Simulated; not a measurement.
**C₅H₈: a spread of methods and bases**

Aim: run C₅H₈ under a spread of inputs, and see what each costs and gives.

Method: the settings change from run to run; program: unnamed code, Gaussian basis.

**1. The molecule**

The structure was relaxed beforehand with PBE0-D4 in a triple-zeta def2 set.

SMILES `C=CC(=C)C`, 13 atoms, charge 0, spin multiplicity 1.

Atoms are counted from 1 here; the program's logs count them from 0.

Bond lengths: C1–C2 1.332 Å, C1–H6 1.083 Å, C1–H7 1.084 Å, C2–C3 1.459 Å, C2–H8 1.088 Å, C3–C4 1.336 Å, C3–C5 1.496 Å, C4–H9 1.085 Å, C4–H10 1.084 Å, C5–H11 1.090 Å, C5–H12 1.094 Å, C5–H13 1.094 Å. Angles: C2–C1–H6 121.1°, C2–C1–H7 122.1°, H6–C1–H7 116.8°, C1–C2–C3 125.6°, C1–C2–H8 119.0°, C3–C2–H8 115.4°, C2–C3–C4 119.6°, C2–C3–C5 118.6°, C4–C3–C5 121.8°, C3–C4–H9 121.2°, C3–C4–H10 121.7°, H9–C4–H10 117.2°, C3–C5–H11 111.0°, C3–C5–H12 111.0°, C3–C5–H13 111.0°, H11–C5–H12 108.3°, H11–C5–H13 108.3°, H12–C5–H13 107.0°.

**2. wB97X/x2c-TZVPPall**

This run has atoms shaken by 0.03 Å.

Input file in.yaml:

```yaml
crystal:
  periodic: [false, false, false]
  atoms:
    - {symbol: C, position_ang: [-1.963340, 0.148851, -0.390451]}
    - {symbol: C, position_ang: [-0.928434, 0.495600, 0.414197]}
    - {symbol: C, position_ang: [0.475955, 0.118432, 0.301824]}
    - {symbol: C, position_ang: [1.368376, 0.603365, 1.148091]}
    - {symbol: C, position_ang: [0.895920, -0.858145, -0.814541]}
    - {symbol: H, position_ang: [-2.969361, 0.370618, -0.246655]}
    - {symbol: H, position_ang: [-1.776449, -0.598027, -1.296634]}
    - {symbol: H, position_ang: [-1.205887, 1.171126, 1.166788]}
    - {symbol: H, position_ang: [1.043480, 1.265396, 1.881843]}
    - {symbol: H, position_ang: [2.379078, 0.379248, 1.129405]}
    - {symbol: H, position_ang: [1.934032, -1.006738, -0.740419]}
    - {symbol: H, position_ang: [0.606124, -0.394354, -1.770850]}
    - {symbol: H, position_ang: [0.312896, -1.853926, -0.748837]}
basis:
  gaussian: {orbitals: x2c-TZVPPall}
hamiltonian: {xc: {name: wB97X}}
```

Command:

```console
$ dft run in.yaml --threads 4 --pin off --events-out ev --progress --plain --max-ram 10444MiB
```

What it wrote:

```text
Functional definition: wB97X
  name "wB97X"
  cite "Chai & Head-Gordon, J. Chem. Phys. 128, 084106 (2008) doi:10.1063/1.2834918"
  cite "Becke, J. Chem. Phys. 107, 8554 (1997) doi:10.1063/1.475007"
  parameter omega = 0.3/bohr
  parameter cx = 0.157706
  parameter cx1 = 0.726479
  parameter cx2 = 1.04760
  parameter cx3 = -5.70635
  parameter cx4 = 13.2794
  parameter css1 = -4.33879
  parameter css2 = 18.2308
  parameter css3 = -31.7430
  parameter css4 = 17.2901
  parameter cos1 = 2.37031
  parameter cos2 = -11.3995
  parameter cos3 = 6.58405
  parameter cos4 = -3.78132
  # The coefficients of nought are those of the uniform gas.
  exchange = spin_sum(e_x_unif_sr(omega)*poly(b97_u_x, 1 - cx, cx1, cx2, cx3, cx4)) + cx*exact_x_sr(omega)
      + exact_x_lr(omega)
  correlation = spin_sum(e_c_pw_same_spin*poly(b97_u_same, 1, css1, css2, css3, css4))
      + integral(e_c_pw_opposite_spin*poly(b97_u_opposite, 1, cos1, cos2, cos3, cos4))
1372 factors; their error is unknown
363 factors; integrals over basis functions are off by at most 1.0e-5 eV
mean field evaluation 1: about -5311.8959 eV, gradient 4.4e1 eV
mean field evaluation 2: about -5314.8725 eV, gradient 2.7e1 eV
mean field evaluation 4: about -5316.5753 eV, gradient 2.1e0 eV
mean field evaluation 8: about -5316.5887 eV, gradient 8.7e-2 eV
mean field evaluation 16: about -5316.5709 eV, gradient 3.9e-4 eV
mean field -5316.57090886 eV, -195.3803771993 hartree, gradient 4.9e-5 eV, S^2 0.000000; 0 other end points of the search recorded, 0 dependent functions left out
reference -5316.57087437 eV, -195.3803759319 hartree; 19, 19 occupied and 248, 248 virtual orbitals, 1372 factors
Total energy: -5316.57087437 eV, -195.3803759319 hartree
Relativity: scalar
```

Wall time 7 s (4 threads of Arm Neoverse V1, shared host); peak memory 0.62 GiB.

**3. RPBE/cc-pVTZ**

Set apart from the defaults: multiplicity 3, D4 dispersion.

Input file in.yaml:

```yaml
crystal:
  periodic: [false, false, false]
  atoms:
    - {symbol: C, position_ang: [-1.943321, 0.064998, -0.417199]}
    - {symbol: C, position_ang: [-0.968588, 0.495127, 0.381978]}
    - {symbol: C, position_ang: [0.439224, 0.126478, 0.278849]}
    - {symbol: C, position_ang: [1.319496, 0.631362, 1.147990]}
    - {symbol: C, position_ang: [0.855917, -0.813649, -0.807171]}
    - {symbol: H, position_ang: [-2.967529, 0.387109, -0.274120]}
    - {symbol: H, position_ang: [-1.755711, -0.619022, -1.237159]}
    - {symbol: H, position_ang: [-1.213293, 1.181050, 1.189629]}
    - {symbol: H, position_ang: [1.006500, 1.312232, 1.931970]}
    - {symbol: H, position_ang: [2.372871, 0.380390, 1.101503]}
    - {symbol: H, position_ang: [1.928526, -1.004099, -0.769512]}
    - {symbol: H, position_ang: [0.613190, -0.406050, -1.792931]}
    - {symbol: H, position_ang: [0.333217, -1.770623, -0.719127]}
basis:
  gaussian: {orbitals: cc-pVTZ}
magnetization: {spin_polarized: true, initial_magnetization: 2}
hamiltonian: {xc: {name: RPBE}, dispersion: d4}
```

Same command.

What it wrote:

```text
Functional definition: RPBE
  name "RPBE"
  cite "Hammer, Hansen & Nørskov, Phys. Rev. B 59, 7413 (1999) doi:10.1103/PhysRevB.59.7413"
  cite "Perdew, Burke & Ernzerhof, Phys. Rev. Lett. 77, 3865 (1996) doi:10.1103/PhysRevLett.77.3865"
  parameter kappa = 0.804
  parameter beta = 0.06672455060314922
  exchange = rpbe_x(kappa = kappa, mu = beta*pi^2/3)
  correlation = pbe_c(beta = beta)
1300 factors; their error is unknown
mean field evaluation 1: about -5299.4191 eV, gradient 5.3e1 eV
mean field evaluation 2: about -5273.7802 eV, gradient 8.0e1 eV
mean field evaluation 4: about -5311.6342 eV, gradient 1.8e1 eV
mean field evaluation 8: about -5313.5754 eV, gradient 2.3e-1 eV
mean field evaluation 16: about -5313.5480 eV, gradient 4.3e-3 eV
mean field -5313.54796378 eV, -195.2692860166 hartree, gradient 4.5e-5 eV, S^2 2.005794; 2 other end points of the search recorded, 0 dependent functions left out
reference -5313.54800630 eV, -195.2692875792 hartree; 20, 18 occupied and 242, 244 virtual orbitals, 1300 factors
Total energy: -5314.53612291 eV, -195.3056001950 hartree
```

Run time: 4.4 s. Hardware: 4 threads of Arm Neoverse V1, shared host.

⟨S²⟩ 2.006.

**4. wB97/x2c-TZVPPall**

This run has unrestricted orbitals.

Edit in.yaml of step 3 so:

```diff
@@ -17,4 +17,5 @@
 basis:
-  gaussian: {orbitals: cc-pVTZ}
-magnetization: {spin_polarized: true, initial_magnetization: 2}
-hamiltonian: {xc: {name: RPBE}, dispersion: d4}
+  gaussian: {orbitals: x2c-TZVPPall}
+magnetization: {spin_polarized: true, initial_magnetization: 0}
+hamiltonian: {xc: {name: wB97}}
+output: {forces: true}
```

Same command.

What it wrote:

```text
Functional definition: wB97
  name "wB97"
  cite "Chai & Head-Gordon, J. Chem. Phys. 128, 084106 (2008) doi:10.1063/1.2834918"
  cite "Becke, J. Chem. Phys. 107, 8554 (1997) doi:10.1063/1.475007"
  parameter omega = 0.4/bohr
  parameter cx1 = 1.13116
  parameter cx2 = -2.74915
  parameter cx3 = 12.0900
  parameter cx4 = -5.71642
  parameter css1 = -2.55352
  parameter css2 = 11.8926
  parameter css3 = -26.9452
  parameter css4 = 17.0927
  parameter cos1 = 3.99051
  parameter cos2 = -17.0066
  parameter cos3 = 1.07292
  parameter cos4 = 8.88211
  # The coefficients of nought are those of the uniform gas.
  exchange = spin_sum(e_x_unif_sr(omega)*poly(b97_u_x, 1, cx1, cx2, cx3, cx4)) + exact_x_lr(omega)
  correlation = spin_sum(e_c_pw_same_spin*poly(b97_u_same, 1, css1, css2, css3, css4))
      + integral(e_c_pw_opposite_spin*poly(b97_u_opposite, 1, cos1, cos2, cos3, cos4))
1372 factors; their error is unknown
438 factors; integrals over basis functions are off by at most 2.0e-5 eV
mean field evaluation 1: about -5313.4428 eV, gradient 2.9e1 eV
mean field evaluation 2: about -5316.1620 eV, gradient 1.7e1 eV
mean field evaluation 4: about -5317.4599 eV, gradient 1.4e0 eV
mean field evaluation 8: about -5317.4290 eV, gradient 4.8e-1 eV
mean field evaluation 16: about -5317.4296 eV, gradient 7.2e-5 eV
mean field -5317.42957863 eV, -195.4119327315 hartree, gradient 5.0e-5 eV, S^2 0.000000; 1 other end points of the search recorded, 0 dependent functions left out
the calculation of the forces begins
reference -5317.42956768 eV, -195.4119323290 hartree; 19, 19 occupied and 248, 248 virtual orbitals, 1372 factors
Total energy: -5317.42956768 eV, -195.4119323290 hartree
Relativity: scalar
Atom 0 at    -1.943321     0.064998    -0.417199 Å, force     0.089314     0.045779     0.080785 eV/Å
Atom 1 at    -0.968588     0.495127     0.381978 Å, force    -0.565469     0.085435    -0.037024 eV/Å
Atom 2 at     0.439224     0.126478     0.278849 Å, force     0.549724     0.070236     0.231378 eV/Å
Atom 3 at     1.319496     0.631362     1.147990 Å, force    -0.115017    -0.056815    -0.102086 eV/Å
Atom 4 at     0.855917    -0.813649    -0.807171 Å, force     0.042779    -0.163034    -0.196672 eV/Å
Atom 5 at    -2.967529     0.387109    -0.274120 Å, force    -0.017429     0.010023     0.008797 eV/Å
Atom 6 at    -1.755711    -0.619022    -1.237159 Å, force     0.017738    -0.023866    -0.025960 eV/Å
Atom 7 at    -1.213293     1.181050     1.189629 Å, force    -0.021443     0.013042     0.010719 eV/Å
Atom 8 at     1.006500     1.312232     1.931970 Å, force    -0.014322     0.017933     0.017978 eV/Å
Atom 9 at     2.372871     0.380390     1.101503 Å, force     0.027948    -0.013928    -0.008845 eV/Å
Atom 10 at     1.928526    -1.004099    -0.769512 Å, force     0.002268    -0.002160    -0.002415 eV/Å
Atom 11 at     0.613190    -0.406050    -1.792931 Å, force     0.000799     0.003688     0.015472 eV/Å
Atom 12 at     0.333217    -1.770623    -0.719127 Å, force     0.003110     0.013666     0.007874 eV/Å
Dipole moment:     0.015722    -0.034878    -0.040352 e Å
```

Run time: 26 s. Hardware: 4 threads of Arm Neoverse V1, shared host; peak memory 1.1 GiB.

Largest force 0.601 eV/Å, dipole 0.27 D, ⟨S²⟩ 0.000.

**5. wB97M-V/pcseg-2**

This run has unrestricted orbitals, atoms shaken by 0.03 Å, the search for lower states set to off.

Input file in.yaml:

```yaml
crystal:
  periodic: [false, false, false]
  atoms:
    - {symbol: C, position_ang: [-1.921037, 0.054768, -0.395725]}
    - {symbol: C, position_ang: [-0.965578, 0.430974, 0.419716]}
    - {symbol: C, position_ang: [0.435818, 0.148617, 0.255656]}
    - {symbol: C, position_ang: [1.327736, 0.612215, 1.136183]}
    - {symbol: C, position_ang: [0.845762, -0.802549, -0.770680]}
    - {symbol: H, position_ang: [-2.971891, 0.365479, -0.309156]}
    - {symbol: H, position_ang: [-1.759901, -0.599717, -1.214410]}
    - {symbol: H, position_ang: [-1.217277, 1.151717, 1.163899]}
    - {symbol: H, position_ang: [0.976550, 1.322423, 1.916164]}
    - {symbol: H, position_ang: [2.396780, 0.380840, 1.054334]}
    - {symbol: H, position_ang: [1.906058, -1.009757, -0.752361]}
    - {symbol: H, position_ang: [0.625366, -0.411581, -1.775812]}
    - {symbol: H, position_ang: [0.367706, -1.731586, -0.759894]}
basis:
  gaussian: {orbitals: pcseg-2}
magnetization: {spin_polarized: true, initial_magnetization: 0}
hamiltonian: {xc: {name: wB97M-V}}
scf: {lower_state_search: off}
```

Launched as before.

What it wrote:

```text
Functional definition: wB97M-V
  name "wB97M-V"
  cite "Mardirossian & Head-Gordon, J. Chem. Phys. 144, 214110 (2016) doi:10.1063/1.4952647"
  cite "Becke, J. Chem. Phys. 107, 8554 (1997) doi:10.1063/1.475007"
  cite "Vydrov & Van Voorhis, J. Chem. Phys. 133, 244103 (2010) doi:10.1063/1.3521275"
  # Of w^i u^j: cxij and so on, Table III.
  parameter omega = 0.3/bohr
  parameter cx = 0.15
  parameter cx01 = 1.007
  parameter cx10 = 0.259
  parameter css00 = 0.443
  parameter css04 = -1.437
  parameter css10 = -4.535
  parameter css20 = -3.390
  parameter css43 = 4.278
  parameter cos00 = 1.000
  parameter cos10 = 1.358
  parameter cos20 = 2.924
  parameter cos21 = -8.812
  parameter cos60 = -1.390
  parameter cos61 = 9.142
  parameter b = 6.0
  parameter c = 0.01
  gx(w, u) = 1 - cx + cx01*u + cx10*w
  gss(w, u) = css00 + css04*u^4 + css10*w + css20*w^2 + css43*w^4*u^3
  gos(w, u) = cos00 + cos10*w + (cos20 + cos21*u)*w^2 + (cos60 + cos61*u)*w^6
  exchange = spin_sum(e_x_unif_sr(omega)*gx(b97_w, b97_u_x)) + cx*exact_x_sr(omega) + exact_x_lr(omega)
  correlation = spin_sum(e_c_pw_mod_same_spin*gss(b97_w, b97_u_same))
      + integral(e_c_pw_mod_opposite_spin*gos(b97_w_opposite, b97_u_opposite)) + vv10(b, c)
these checks for a lower state are left out or cut short: stability, starts, cluster_reference, orbital_swaps, neighbouring_geometries, increment
1216 factors; their error is unknown
363 factors; integrals over basis functions are off by at most 1.2e-5 eV
mean field evaluation 1: about -5306.8895 eV, gradient 3.7e1 eV
mean field evaluation 2: about -5310.2812 eV, gradient 2.5e1 eV
mean field evaluation 4: about -5313.3155 eV, gradient 1.7e0 eV
mean field evaluation 8: about -5313.3333 eV, gradient 5.5e-2 eV
mean field evaluation 16: about -5313.2896 eV, gradient 1.1e-4 eV
mean field -5313.28960299 eV, -195.2597914330 hartree, gradient 3.3e-6 eV, S^2 0.000000; 0 other end points of the search recorded, 0 dependent functions left out
reference -5313.28966348 eV, -195.2597936557 hartree; 19, 19 occupied and 243, 243 virtual orbitals, 1216 factors
Total energy: -5313.28966348 eV, -195.2597936557 hartree
Checks for a lower state left out: stability, starts, cluster_reference, orbital_swaps, neighbouring_geometries, increment
```

Wall time 10 s (4 threads of Arm Neoverse V1, shared host); peak memory 0.87 GiB.

⟨S²⟩ 0.000.

**6. HSE06/6-31G***

Options: unrestricted orbitals, D3(BJ) with three-body dispersion, the search for lower states set to light.

Input file in.yaml:

```yaml
crystal:
  periodic: [false, false, false]
  atoms:
    - {symbol: C, position_ang: [-1.943321, 0.064998, -0.417199]}
    - {symbol: C, position_ang: [-0.968588, 0.495127, 0.381978]}
    - {symbol: C, position_ang: [0.439224, 0.126478, 0.278849]}
    - {symbol: C, position_ang: [1.319496, 0.631362, 1.147990]}
    - {symbol: C, position_ang: [0.855917, -0.813649, -0.807171]}
    - {symbol: H, position_ang: [-2.967529, 0.387109, -0.274120]}
    - {symbol: H, position_ang: [-1.755711, -0.619022, -1.237159]}
    - {symbol: H, position_ang: [-1.213293, 1.181050, 1.189629]}
    - {symbol: H, position_ang: [1.006500, 1.312232, 1.931970]}
    - {symbol: H, position_ang: [2.372871, 0.380390, 1.101503]}
    - {symbol: H, position_ang: [1.928526, -1.004099, -0.769512]}
    - {symbol: H, position_ang: [0.613190, -0.406050, -1.792931]}
    - {symbol: H, position_ang: [0.333217, -1.770623, -0.719127]}
basis:
  gaussian: {orbitals: "6-31G*"}
magnetization: {spin_polarized: true, initial_magnetization: 0}
hamiltonian: {xc: {name: HSE06}, dispersion: d3bjatm}
scf: {lower_state_search: light}
output: {forces: true}
```

Launched as before.

What it wrote:

```text
Functional definition: HSE06
  name "HSE06"
  cite "Heyd, Scuseria & Ernzerhof, J. Chem. Phys. 118, 8207 (2003) doi:10.1063/1.1564060"
  cite "Krukau, Vydrov, Izmaylov & Scuseria, J. Chem. Phys. 125, 224106 (2006) doi:10.1063/1.2404663"
  cite "Heyd & Scuseria, J. Chem. Phys. 120, 7274 (2004) doi:10.1063/1.1668634"
  cite "Ernzerhof & Perdew, J. Chem. Phys. 109, 3313 (1998) doi:10.1063/1.476928"
  cite "Perdew, Burke & Ernzerhof, Phys. Rev. Lett. 77, 3865 (1996) doi:10.1103/PhysRevLett.77.3865"
  parent pbe
  parameter a = 0.25
  parameter omega = 0.11/bohr
  # The whole range is PBE's own exchange, as in plane waves. The composition of these papers is wPBEh.
  exchange = pbe_x - a*pbe_x_sr(omega) + a*exact_x_sr(omega)
  correlation = pbe_c
976 factors; integrals over basis functions are off by at most 6.0e-4 eV
122 factors; integrals over basis functions are off by at most 2.4e-7 eV
mean field evaluation 1: about -5300.4633 eV, gradient 3.7e1 eV
mean field evaluation 2: about -5299.9151 eV, gradient 3.7e1 eV
mean field evaluation 4: about -5307.1350 eV, gradient 2.3e0 eV
mean field evaluation 8: about -5307.4922 eV, gradient 2.0e-1 eV
mean field evaluation 16: about -5307.4924 eV, gradient 8.6e-5 eV
mean field -5307.49241032 eV, -195.0467485316 hartree, gradient 8.6e-5 eV, S^2 0.000000; 0 other end points of the search recorded, 0 dependent functions left out
the calculation of the forces begins
reference -5307.49243310 eV, -195.0467493689 hartree; 19, 19 occupied and 72, 72 virtual orbitals, 976 factors
Total energy: -5307.65973373 eV, -195.0528975536 hartree
Atom 0 at    -1.943321     0.064998    -0.417199 Å, force    -0.188099    -0.072426    -0.141244 eV/Å
Atom 1 at    -0.968588     0.495127     0.381978 Å, force     0.130995     0.091064     0.150763 eV/Å
Atom 2 at     0.439224     0.126478     0.278849 Å, force    -0.123915    -0.043647    -0.087730 eV/Å
Atom 3 at     1.319496     0.631362     1.147990 Å, force     0.147870     0.079347     0.139031 eV/Å
Atom 4 at     0.855917    -0.813649    -0.807171 Å, force     0.008704    -0.022096    -0.026542 eV/Å
Atom 5 at    -2.967529     0.387109    -0.274120 Å, force    -0.102111     0.012848    -0.009629 eV/Å
Atom 6 at    -1.755711    -0.619022    -1.237159 Å, force    -0.015002    -0.059381    -0.079579 eV/Å
Atom 7 at    -1.213293     1.181050     1.189629 Å, force    -0.023606     0.060342     0.070206 eV/Å
Atom 8 at     1.006500     1.312232     1.931970 Å, force     0.007975     0.067174     0.086294 eV/Å
Atom 9 at     2.372871     0.380390     1.101503 Å, force     0.102078    -0.004560     0.022148 eV/Å
Atom 10 at     1.928526    -1.004099    -0.769512 Å, force     0.108540    -0.037136    -0.019139 eV/Å
Atom 11 at     0.613190    -0.406050    -1.792931 Å, force    -0.013678     0.028417    -0.102968 eV/Å
Atom 12 at     0.333217    -1.770623    -0.719127 Å, force    -0.039752    -0.099945    -0.001609 eV/Å
Dipole moment:     0.014306    -0.031050    -0.035851 e Å
```

Wall time 2.2 s (4 threads of Arm Neoverse V1, shared host).

Largest force 0.246 eV/Å, dipole 0.24 D, ⟨S²⟩ 0.000.

**7. B2PLYP/aug-pcseg-2**

Edit in.yaml of step 6 so:

```diff
@@ -17,6 +17,3 @@
 basis:
-  gaussian: {orbitals: "6-31G*"}
-magnetization: {spin_polarized: true, initial_magnetization: 0}
-hamiltonian: {xc: {name: HSE06}, dispersion: d3bjatm}
-scf: {lower_state_search: light}
-output: {forces: true}
+  gaussian: {orbitals: aug-pcseg-2}
+hamiltonian: {xc: {name: B2PLYP}}
```

Same command.

What it wrote:

```text
Functional definition: B2PLYP
  name "B2PLYP"
  cite "Grimme, J. Chem. Phys. 124, 034108 (2006) doi:10.1063/1.2148954"
  cite "Becke, Phys. Rev. A 38, 3098 (1988) doi:10.1103/PhysRevA.38.3098"
  cite "Lee, Yang & Parr, Phys. Rev. B 37, 785 (1988) doi:10.1103/PhysRevB.37.785"
  parameter a = 0.53
  parameter c = 0.27
  exchange = (1 - a)*b88_x + a*exact_x
  correlation = (1 - c)*lyp_c + c*(mp2_os + mp2_ss)
2476 factors; integrals over basis functions are off by at most 1.2e-3 eV
mean field evaluation 1: about -5296.0746 eV, gradient 5.7e1 eV
mean field evaluation 2: about -5296.2042 eV, gradient 5.7e1 eV
mean field evaluation 4: about -5303.9600 eV, gradient 6.9e0 eV
mean field evaluation 8: about -5304.0775 eV, gradient 9.9e-2 eV
mean field evaluation 16: about -5304.0775 eV, gradient 4.3e-5 eV
mean field -5304.07754145 eV, -194.9212544154 hartree, gradient 4.7e-6 eV, S^2 0.000000; 0 other end points of the search recorded, 0 dependent functions left out
5 core orbitals not correlated: weight in the atoms' cores, before any rotation towards them, 1.000 or more for the frozen orbitals, at most 0.000 for the correlated occupied ones
reference -5304.07775346 eV, -194.9212622067 hartree; 14, 14 occupied and 395, 395 virtual orbitals, 2476 factors
second order -27.37253411 eV of doubles, -0.00000000 eV of singles
Total energy: -5311.46833767 eV, -195.1928611669 hartree
```

Wall time 24 s (4 threads of Arm Neoverse V1, shared host); peak memory 1.9 GiB.

(Continued in part 2 of 2.)
